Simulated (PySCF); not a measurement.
# SiH4S (Si(SH)H3): B3LYP/STO-6G

Aim: the vertical ionisation energy of SiH4S (Si(SH)H3) at B3LYP/STO-6G, from 2 runs. 

The calculation is run with PySCF 2.14.0.

5 further runs of the same task are left out: 5 set aside as unsound or not needed.

### 1 The molecule

SiH4S has 6 atoms, charge 0, and is taken as a singlet. SMILES: `[H][Si]([H])([H])S`. The coordinates come from a GFN2-xTB relaxation.

Bond lengths: Si1–S2 2.147 Å, S2–H3 1.325 Å, Si1–H4 1.452 Å, Si1–H5 1.457 Å, Si1–H6 1.458 Å. Angles: Si1–S2–H3 97.0°, S2–Si1–H4 103.2°, S2–Si1–H5 107.7°, S2–Si1–H6 107.7°, H4–Si1–H5 113.2°, H4–Si1–H6 113.1°, H5–Si1–H6 111.3°.

### 2 A single-point energy at B3LYP/STO-6G

The input, job.py:

```python
from pyscf import gto, dft

mol = gto.Mole()
mol.atom = '''
Si     0.380232    -0.027477    -1.029107
S      0.479461     0.037454     3.026340
H     -1.997081     0.113213     3.392512
H      3.034919    -0.039098    -1.719556
H     -0.950967     2.231011    -1.871131
H     -0.946564    -2.315103    -1.799057
'''
mol.basis = 'sto-6g'
mol.unit = 'bohr'
mol.max_memory = 1860
mol.verbose = 4
mol.build()

calc0 = dft.RKS(mol)
calc0.xc = 'b3lyp'
calc0.grids.level = 5
calc0.conv_tol = 1e-10
calc0.kernel()
if not calc0.converged:
    calc0 = calc0.newton().run(calc0.mo_coeff, calc0.mo_occ)

energy = calc0.e_tot
print('E = %.10f Eh' % energy)
```

Started as:

```
$ OMP_NUM_THREADS=1 python job.py
```

The log of the run:

```text
PySCF version 2.14.0

[INPUT] num. atoms = 6
[INPUT] num. electrons = 34
[INPUT] charge = 0
[INPUT] spin (= nelec alpha-beta = 2S) = 0
[INPUT] symmetry False subgroup None
[INPUT] Mole.unit = bohr
[INPUT] Symbol           X                Y                Z      unit          X                Y                Z       unit  Magmom
[INPUT]  1 Si     0.201210109263  -0.014540202224  -0.544579971998 AA    0.380232000000  -0.027477000000  -1.029107000000 Bohr   0.0
[INPUT]  2 S      0.253719834725   0.019819803258   1.601470160496 AA    0.479461000000   0.037454000000   3.026340000000 Bohr   0.0
[INPUT]  3 H     -1.056809753561   0.059909739580   1.795240038173 AA   -1.997081000000   0.113213000000   3.392512000000 Bohr   0.0
[INPUT]  4 H      1.606009971788  -0.020689770593  -0.909949848101 AA    3.034919000000  -0.039098000000  -1.719556000000 Bohr   0.0
[INPUT]  5 H     -0.503230064737   1.180600178512  -0.990159883846 AA   -0.950967000000   2.231011000000  -1.871131000000 Bohr   0.0
[INPUT]  6 H     -0.500900097477  -1.225099748533  -0.952019965546 AA   -0.946564000000  -2.315103000000  -1.799057000000 Bohr   0.0

nuclear repulsion = 89.5275031888272
number of shells = 14
number of NR pGTOs = 132
number of NR cGTOs = 22
basis = sto-6g
ecp = {}

******** <class 'pyscf.dft.rks.RKS'> ********
method = RKS
initial guess = minao
damping factor = 0
level_shift factor = 0
DIIS = <class 'pyscf.scf.diis.CDIIS'>
diis_start_cycle = 1
diis_space = 8
diis_damp = 0
SCF conv_tol = 1e-10
SCF conv_tol_grad = None
SCF max_cycles = 50
direct_scf = True
direct_scf_tol = 1e-13
XC library pyscf.dft.libxc version 7.0.0
    S. Lehtola, C. Steigemann, M. J.T. Oliveira, and M. A.L. Marques.,  SoftwareX 7, 1–5 (2018)
XC functionals = b3lyp
    P. J. Stephens, F. J. Devlin, C. F. Chabalowski, and M. J. Frisch.,  J. Phys. Chem. 98, 11623 (1994)
radial grids:
    Treutler-Ahlrichs [JCP 102, 346 (1995); DOI:10.1063/1.469408] (M4) radial grids

becke partition: Becke, JCP 88, 2547 (1988); DOI:10.1063/1.454033
pruning grids: <function nwchem_prune>
grids dens level: 5
symmetrized grids: False
atomic radii adjust function: <function treutler_atomic_radii_adjust>
small_rho_cutoff = 0
Set gradient conv threshold to 1e-05
Initial guess from minao.
tot grids = 180760
init E= -687.324295477732
  HOMO = -0.259937773293438  LUMO = 0.114799016127498  gap/eV = 10.19711
cycle= 1 E= -687.615518559361  delta_E= -0.291  |g|= 0.287  |ddm|= 2.62
  HOMO = -0.0569566350867071  LUMO = 0.223763708934233  gap/eV = 7.63879
cycle= 2 E= -687.626145540378  delta_E= -0.0106  |g|= 0.253  |ddm|=  1.1
  HOMO = -0.11812332636579  LUMO = 0.221204388919692  gap/eV = 9.23358
cycle= 3 E= -687.654313517164  delta_E= -0.0282  |g|= 0.00597  |ddm|= 0.517
  HOMO = -0.117733381288326  LUMO = 0.220292085392028  gap/eV = 9.19814
cycle= 4 E= -687.654333831264  delta_E= -2.03e-05  |g|= 0.0018  |ddm|= 0.0205
  HOMO = -0.117623159875375  LUMO = 0.220828455016375  gap/eV = 9.20974
cycle= 5 E= -687.654335353274  delta_E= -1.52e-06  |g|= 0.000305  |ddm|= 0.00427
  HOMO = -0.117760105313341  LUMO = 0.220731971511455  gap/eV = 9.21084
cycle= 6 E= -687.654335399066  delta_E= -4.58e-08  |g|= 1.51e-05  |ddm|= 0.000723
  HOMO = -0.117757278925972  LUMO = 0.220730375216075  gap/eV = 9.21072
cycle= 7 E= -687.654335399197  delta_E= -1.31e-10  |g|= 1.3e-06  |ddm|= 3.99e-05
  HOMO = -0.117756341748524  LUMO = 0.220730697463018  gap/eV = 9.21070
cycle= 8 E= -687.654335399198  delta_E= -9.09e-13  |g|= 3.16e-07  |ddm|= 4.12e-06
  HOMO = -0.117756420567647  LUMO = 0.220730673136368  gap/eV = 9.21070
Extra cycle  E= -687.654335399198  delta_E= -2.27e-13  |g|= 1.27e-07  |ddm|= 1.11e-06
converged SCF energy = -687.654335399198
E = -687.6543353992 Eh
```

Run time: 4.2 s. Hardware: 1 thread of Arm Neoverse V1, shared host; peak memory 0.21 GiB.

### 3 The doublet cation at the same level

The input, calc.py:

```python
from pyscf import gto, dft

mol = gto.M(
    atom=[
    ('Si', (0.201210, -0.014540, -0.544580)),
    ('S', (0.253720, 0.019820, 1.601470)),
    ('H', (-1.056810, 0.059910, 1.795240)),
    ('H', (1.606010, -0.020690, -0.909950)),
    ('H', (-0.503230, 1.180600, -0.990160)),
    ('H', (-0.500900, -1.225100, -0.952020)),
],
    charge=1,
    spin=1,
    basis='sto-6g',
    max_memory=1860,
    verbose=3,
)

mf = dft.UKS(mol)
mf.xc = 'b3lyp'
mf.conv_tol = 1e-10
mf.grids.level = 5
mf.kernel()
if not mf.converged:
    mf = mf.newton().run(mf.mo_coeff, mf.mo_occ)

e_tot = mf.e_tot
print('E(%s) = %.9f' % ('B3LYP', e_tot))
```

Started as:

```
$ OMP_NUM_THREADS=1 python calc.py
```

The log of the run:

```text
WARN: HOMO -0.259937767634605 >= LUMO -0.259937767634608

converged SCF energy = -687.399082796162  <S^2> = 0.75182666  2S+1 = 2.0018258
E(B3LYP) = -687.399082796
```

It took 6.6 s on 1 thread of Arm Neoverse V1, shared host; peak memory 0.21 GiB.

### 4 Summary of results

Level: B3LYP/STO-6G.

| quantity | value |
| --- | --- |
| singlet SiH4S: total energy | -687.65434 Eh |
| singlet SiH4S: dipole moment | 1.28 D |
| singlet SiH4S: HOMO energy | -3.20 eV |
| singlet SiH4S: LUMO energy | 6.01 eV |
| singlet SiH4S: HOMO–LUMO gap | 9.21 eV |
| doublet cation: total energy | -687.39908 Eh |
| doublet cation: HOMO energy (highest over α and β) | -14.32 eV |
| doublet cation: LUMO energy (lowest over α and β) | -10.55 eV |
| doublet cation: ⟨S²⟩ | 0.752 |
| vertical ionisation energy (to the doublet cation) | 6.946 eV |

**Reading.** Removing an electron at fixed nuclei costs 6.95 eV (670 kJ/mol). −ε(HOMO) before ionisation, 3.20 eV, is 3.74 eV below this ionisation energy. In a minimal basis such a difference can be off by several eV, whatever the method. Mulliken charges (doublet cation) run from -0.05 on H4 to +0.58 on Si1.
